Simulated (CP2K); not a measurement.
# C2H3FO (acetyl fluoride): PBE/aug-cc-pVDZ, part 2 of 2

CP2K 2026.2. Earlier steps stand in the parts before.

## (3) The distorted shape

molecule.xyz reads:

```xyz
7

C      0.276708     0.254507     0.523683
C     -0.903492     0.205107    -0.380537
O     -2.044012     0.073767    -0.111727
F     -0.519292     0.337087    -1.669357
H     -0.043282     0.147557     1.556703
H      1.180650    -0.783140     0.176830
H      0.801108     1.201867     0.384653
```

molecule.inp reads:

```
&GLOBAL
   PROJECT_NAME molecule
   RUN_TYPE ENERGY
   PRINT_LEVEL MEDIUM
&END GLOBAL

&FORCE_EVAL
   METHOD Quickstep
   &DFT
      BASIS_SET_FILE_NAME ./aug_cc_pvdz.basis
      POTENTIAL_FILE_NAME POTENTIAL
      CHARGE 0
      MULTIPLICITY 1
      # Quickstep
      &QS
         METHOD GAPW
         EPS_DEFAULT 1.0E-10
      &END QS
      # real-space grids
      &MGRID
         CUTOFF 280
         REL_CUTOFF 50
         NGRIDS 4
      &END MGRID
      &POISSON
         PERIODIC NONE
         POISSON_SOLVER MULTIPOLE
      &END POISSON
      &SCF
         SCF_GUESS ATOMIC
         EPS_SCF 1.0E-06
         MAX_SCF 40
         &OT ON
            MINIMIZER DIIS
            PRECONDITIONER FULL_ALL
         &END OT
         &OUTER_SCF
            EPS_SCF 1.0E-06
            MAX_SCF 8
         &END OUTER_SCF
      &END SCF
      &XC
         &XC_FUNCTIONAL
            &GGA_X_PBE
            &END GGA_X_PBE
            &GGA_C_PBE
            &END GGA_C_PBE
         &END XC_FUNCTIONAL
      &END XC
      &PRINT
         &MOMENTS
            PERIODIC F
            REFERENCE COM
            MAX_MOMENT 1
         &END MOMENTS
         &MO_CUBES
            NLUMO 1
            NHOMO -1
            WRITE_CUBE F
         &END MO_CUBES
         &LOWDIN ON
         &END LOWDIN
         &HIRSHFELD OFF
         &END HIRSHFELD
      &END PRINT
   &END DFT
   &SUBSYS
      # vacuum box
      &CELL
         ABC [angstrom] 11.8 10.6 11.8
         PERIODIC NONE
      &END CELL
      &TOPOLOGY
         COORD_FILE_NAME molecule.xyz
         COORD_FILE_FORMAT XYZ
         &CENTER_COORDINATES
         &END CENTER_COORDINATES
      &END TOPOLOGY
      &KIND C
         BASIS_SET aug-cc-pVDZ
         POTENTIAL ALL
         LEBEDEV_GRID 194
         RADIAL_GRID 100
      &END KIND
      &KIND O
         BASIS_SET aug-cc-pVDZ
         POTENTIAL ALL
         LEBEDEV_GRID 194
         RADIAL_GRID 100
      &END KIND
      &KIND F
         BASIS_SET aug-cc-pVDZ
         POTENTIAL ALL
         LEBEDEV_GRID 194
         RADIAL_GRID 100
      &END KIND
      &KIND H
         BASIS_SET aug-cc-pVDZ
         POTENTIAL ALL
         LEBEDEV_GRID 194
         RADIAL_GRID 100
      &END KIND
   &END SUBSYS
&END FORCE_EVAL
```

On the command line:

```
$ OMP_NUM_THREADS=1 cp2k.psmp -i molecule.inp > molecule.out 2>&1
```

Standard output:

```text
CP2K| version string:                                       CP2K version 2026.2
 CP2K| Input file name                                              molecule.inp

 GLOBAL| Basis set file name                                 ./aug_cc_pvdz.basis
 GLOBAL| Potential file name                                           POTENTIAL
 GLOBAL| Coordinate file name                                       molecule.xyz
 GLOBAL| Method name                                                        CP2K
 GLOBAL| Project name                                                   molecule
 GLOBAL| Run type                                                         ENERGY
 GLOBAL| FFT library                                                       FFTW3
 GLOBAL| Diagonalization library                                       ScaLAPACK
 GLOBAL| Global print level                                               MEDIUM
 GLOBAL| Total number of message passing processes                             1
 GLOBAL| Number of threads for this process                                    1
 GLOBAL| CPU model name                                                  UNKNOWN

 CELL| Volume [angstrom^3]:                                          1475.944000
 CELL| Vector a [angstrom]:      11.800     0.000     0.000   |a| =    11.800000
 CELL| Vector b [angstrom]:       0.000    10.600     0.000   |b| =    10.600000
 CELL| Vector c [angstrom]:       0.000     0.000    11.800   |c| =    11.800000
 CELL| Angle (b,c), alpha [degree]:                                    90.000000
 CELL| Angle (a,c), beta  [degree]:                                    90.000000
 CELL| Angle (a,b), gamma [degree]:                                    90.000000
 CELL| Numerically orthorhombic:                                             YES
 CELL| Periodicity                                                          NONE

 GENERATE|  Preliminary Number of Bonds generated:                             0
 GENERATE|  Achieved consistency in connectivity generation.

 PW_GRID| Information for grid number                                          1
 PW_GRID| Cutoff [a.u.]                                                     22.9
 PW_GRID| spherical cutoff:                                                   NO
 PW_GRID|   Bounds   1              0      49                Points:          50
 PW_GRID|   Bounds   2              0      49                Points:          50
 PW_GRID|   Bounds   3              0      49                Points:          50
 PW_GRID| Volume element (a.u.^3)  0.7968E-01     Volume (a.u.^3)      9960.1639
 PW_GRID| Grid span                                                    HALFSPACE

 DFT| Spin restricted Kohn-Sham (RKS) calculation                            RKS
 DFT| Multiplicity                                                             1
 DFT| Number of spin states                                                    1
 DFT| Charge                                                                   0
 DFT| Self-interaction correction (SIC)                                       NO
 DFT| Cutoffs: density                                              1.000000E-10
 DFT|          gradient                                             1.000000E-10
 DFT|          tau                                                  1.000000E-10
 DFT|          cutoff_smoothing_range                               0.000000E+00
 DFT| XC density smoothing                                                  NONE
 DFT| XC derivatives                                                          PW

 FUNCTIONAL| GGA_X_PBE:
 FUNCTIONAL| {scale=1.000, spin-unpolarized}
 FUNCTIONAL| GGA_C_PBE:
 FUNCTIONAL| {scale=1.000, spin-unpolarized}

 QS| Method:                                                                GAPW
 QS| Density plane wave grid type                        NON-SPHERICAL FULLSPACE
 QS| Number of grid levels:                                                    4
 QS| Density cutoff [a.u.]:                                                140.0
 QS| Multi grid cutoff [a.u.]: 1) grid level                               140.0
 QS|                           2) grid level                                46.7
 QS|                           3) grid level                                15.6
 QS|                           4) grid level                                 5.2
 QS| Grid level progression factor:                                          3.0
 QS| Relative density cutoff [a.u.]:                                        25.0
 QS| Interaction thresholds: eps_pgf_orb:                                1.0E-05
 QS|                         eps_filter_matrix:                          0.0E+00
 QS|                         eps_core_charge:                            1.0E-12
 QS|                         eps_rho_gspace:                             1.0E-10
 QS|                         eps_rho_rspace:                             1.0E-10
 QS|                         eps_gvg_rspace:                             1.0E-05
 QS|                         eps_ppl:                                    1.0E-02
 QS|                         eps_ppnl:                                   1.0E-07
 QS| GAPW|      One center basis from orbital basis primitives
 QS| GAPW|                   eps_fit:                                    1.0E-04
 QS| GAPW|                   eps_iso:                                    1.0E-12
 QS| GAPW|                   eps_svd:                                    1.0E-08
 QS| GAPW|                   eps_cpc:                                    1.0E-10
 QS| GAPW|   atom-r-grid: quadrature:                                     GC_LOG
 QS| GAPW|      atom-s-grid:  max l :                                          4
[... 229 lines left out ...]
  Decoupling Energy:                                               0.0005494066
[... 3 lines left out ...]
  Decoupling Energy:                                              -0.0001135870
[... 3 lines left out ...]
  Decoupling Energy:                                              -0.0000794101
[... 3 lines left out ...]
  Decoupling Energy:                                               0.0001301678
[... 3 lines left out ...]
  Decoupling Energy:                                               0.0002569066
[... 3 lines left out ...]
  Decoupling Energy:                                               0.0002889514
[... 3 lines left out ...]
  Decoupling Energy:                                               0.0002424402
[... 3 lines left out ...]
  Decoupling Energy:                                               0.0002427758
[... 3 lines left out ...]
  Decoupling Energy:                                               0.0002124115
[... 3 lines left out ...]
  Decoupling Energy:                                               0.0002007860
[... 3 lines left out ...]
  Decoupling Energy:                                               0.0001925994
[... 3 lines left out ...]
  Decoupling Energy:                                               0.0001785808
[... 3 lines left out ...]
  Decoupling Energy:                                               0.0001803926
[... 3 lines left out ...]
  Decoupling Energy:                                               0.0001834344
[... 3 lines left out ...]
  Decoupling Energy:                                               0.0001845684
[... 3 lines left out ...]
  Decoupling Energy:                                               0.0001849214
[... 3 lines left out ...]
  Decoupling Energy:                                               0.0001848138
[... 3 lines left out ...]
  Decoupling Energy:                                               0.0001847306
[... 3 lines left out ...]
  Decoupling Energy:                                               0.0001847669
[... 3 lines left out ...]
  Decoupling Energy:                                               0.0001847749
[... 15 lines left out ...]
  Core Hamiltonian energy:                                    -24.54598746812289
[... 1 line left out ...]
  Exchange-correlation energy:                                -11.77009040473637
[... 6 lines left out ...]
  outer SCF iter =    1 RMS gradient =   0.24E-05 energy =       -252.8268122275
[... 12 lines left out ...]
  Step     Update method      Time    Convergence         Total energy    Change
  ------------------------------------------------------------------------------
  Decoupling Energy:                                               0.0001847736
     1 OT DIIS     0.15E+00    2.3     0.00000858      -252.8268122348 -7.35E-09
  Decoupling Energy:                                               0.0001847919
     2 OT DIIS     0.15E+00    1.1     0.00000337      -252.8268122492 -1.44E-08
  Decoupling Energy:                                               0.0001847695
     3 OT DIIS     0.15E+00    1.1     0.00000167      -252.8268122516 -2.38E-09
  Decoupling Energy:                                               0.0001847822
     4 OT DIIS     0.15E+00    1.1     0.00000049      -252.8268122517 -1.77E-10

  *** SCF run converged in     4 steps ***

  Electronic density on regular grids:        -23.3446000578        8.6553999422
  Core density on regular grids:               32.0000000000        0.0000000000
  Hard and soft densities (Lebedev):         -135.4399794626     -126.7845803621
  Total Rho_soft + Rho1_hard - Rho1_soft      -31.9999991583
  Total charge density (r-space):               0.0000008417
  Total Rho_soft + Rho0_soft (g-space):         0.0000007620

  Overlap energy of the core charge distribution:               0.00000605848398
  Self energy of the core charge distribution:               -239.93042502737731
  Core Hamiltonian energy:                                    -24.54597471561560
  Hartree energy:                                              66.31463401160904
  Exchange-correlation energy:                                -11.77009915710907

  GAPW| Exc from hard and soft atomic rho1:                   -18.85055718802852
  GAPW| local Eh = 1 center integrals:                        -24.04439623370002

  Total energy:                                              -252.82681225173749

  outer SCF iter =    2 RMS gradient =   0.49E-06 energy =       -252.8268122517
  outer SCF loop converged in   2 iterations or   44 steps

 !-----------------------------------------------------------------------------!
                     Mulliken Population Analysis

 #  Atom  Element  Kind  Atomic population                           Net charge
       1     C        1          5.903879                              0.096121
       2     C        1          5.305199                              0.694801
       3     O        2          8.370038                             -0.370038
       4     F        3          9.397746                             -0.397746
       5     H        4          1.193768                             -0.193768
       6     H        4          0.694320                              0.305680
       7     H        4          1.135049                             -0.135049
 # Total charge                             32.000000                 -0.000000

 !-----------------------------------------------------------------------------!

 LOWDIN POPULATION ANALYSIS

 #  Atom  Element  Kind  Atomic population                           Net charge
       1     C        1          6.216038                             -0.216038
       2     C        1          5.991603                              0.008397
       3     O        2          8.133731                             -0.133731
       4     F        3          9.072703                             -0.072703
       5     H        4          0.906594                              0.093406
       6     H        4          0.775066                              0.224934
       7     H        4          0.904266                              0.095734
 # Total charge                             32.000000                 -0.000000

 ELECTRIC/MAGNETIC MOMENTS
  Reference Point [Bohr]             10.49879033     10.03643877     10.35278657
  Charges
    Electronic=    -32.00000000    Core=    32.00000000    Total=    -0.00000000
  Dipoles are based on the traditional operator.
  Dipole moment [Debye]
    X=  0.2483212E+01 Y=  0.2162821E+00 Z=  0.1303690E+01  Total=      2.8129571

  Eigenvalues of the occupied subspace spin            1
 ---------------------------------------------
     -24.31147257    -18.79436388    -10.06014042     -9.95397128
      -1.15494638     -0.99955751     -0.70333407     -0.55720997
      -0.46786078     -0.45554475     -0.44422127     -0.39103163
      -0.35835011     -0.34699278     -0.33342008     -0.26960010
 Fermi Energy [eV] :   -7.336192

  Using OT eigensolver for additional unoccupied orbitals spin            1
  Lowest Eigenvalues of the unoccupied subspace spin            1
 -----------------------------------------------------
 WARNING : did not converge in ot_eigensolver
 number of iterations          299  exceeded maximum
 current gradient / target gradient   5.3333913658980720E-005  /    1.0000000000000001E-005
      -0.07752095

 HOMO - LUMO gap [eV] :    5.226739

 ENERGY| Total FORCE_EVAL ( QS ) energy [hartree]           -252.826812251737493

 MEMORY| Estimated peak process memory [MiB]                                 737

 -------------------------------------------------------------------------------
 ----                             MULTIGRID INFO                            ----
 -------------------------------------------------------------------------------
 count for grid        1:          57654          cutoff [a.u.]          140.00
 count for grid        2:           6198          cutoff [a.u.]           46.67
 count for grid        3:           3216          cutoff [a.u.]           15.56
 count for grid        4:            705          cutoff [a.u.]            5.19
 total gridlevel count  :          67773

 -------------------------------------------------------------------------------
 -                                                                             -
 -                                T I M I N G                                  -
 -                                                                             -
 -------------------------------------------------------------------------------
 SUBROUTINE                       CALLS  ASD         SELF TIME        TOTAL TIME
                                MAXIMUM       AVERAGE  MAXIMUM  AVERAGE  MAXIMUM
 CP2K                                 1  1.0    0.027    0.027   51.169   51.169
 qs_energies                          1  2.0    0.000    0.000   50.816   50.816
 scf_env_do_scf                       1  3.0    0.000    0.000   49.737   49.737
 scf_env_do_scf_inner_loop           44  4.0    0.003    0.003   47.629   47.629
 qs_ks_update_qs_env                 46  5.0    0.000    0.000   44.427   44.427
 rebuild_ks_matrix                   44  6.0    0.000    0.000   44.425   44.425
 qs_ks_build_kohn_sham_matrix        44  7.0    0.006    0.006   44.424   44.424
 qs_vxc_create                       44  8.0    0.001    0.001   25.780   25.780
 xc_vxc_pw_create                    44  9.0    0.310    0.310   25.780   25.780
 fft_wrap_pw1pw2                    797 10.3    0.011    0.011   18.469   18.469
 xc_rho_set_and_dset_create          44 10.0    0.206    0.206   18.108   18.108
 fft_wrap_pw1pw2_140                530 11.7    0.128    0.128   17.835   17.835
 xc_functional_eval                1320 10.1    0.005    0.005   16.196   16.196
 libxc_lda_eval                    1320 11.1   16.182   16.182   16.190   16.190
 fft3d_s                            798 12.3   10.888   10.888   10.898   10.898
 -------------------------------------------------------------------------------

 -------------------------------------------------------------------------------
```

Run time: 52 s. Hardware: 1 thread of Arm Neoverse V2, shared host; peak memory 0.72 GiB.

## (4) Outcome

The summary covers parts 1 to 2.

Level: PBE/aug-cc-pVDZ.

| quantity | value |
| --- | --- |
| first shape: total energy | -252.85982 Eh |
| first shape: dipole moment | 2.88 D |
| first shape: HOMO energy | -7.30 eV |
| first shape: LUMO energy | -1.65 eV |
| first shape: HOMO–LUMO gap | 5.65 eV |
| distorted shape: total energy | -252.82681 Eh |
| distorted shape: dipole moment | 2.81 D |
| distorted shape: HOMO energy | -7.34 eV |
| distorted shape: LUMO energy | -2.11 eV |
| distorted shape: HOMO–LUMO gap | 5.23 eV |
| energy change with the C1–H6 bond stretched from 1.092 to 1.419 Å | 0.898 eV |

**Reading.** With the C1–H6 bond stretched from 1.092 to 1.419 Å the energy rises by 0.90 eV (86.7 kJ/mol). The first shape isn't relaxed at this level, so the change isn't measured from a minimum. The measured dipole moment is 2.96 D (NIST CCCBDB); the computed value is 0.08 D (2.8 %) too low.
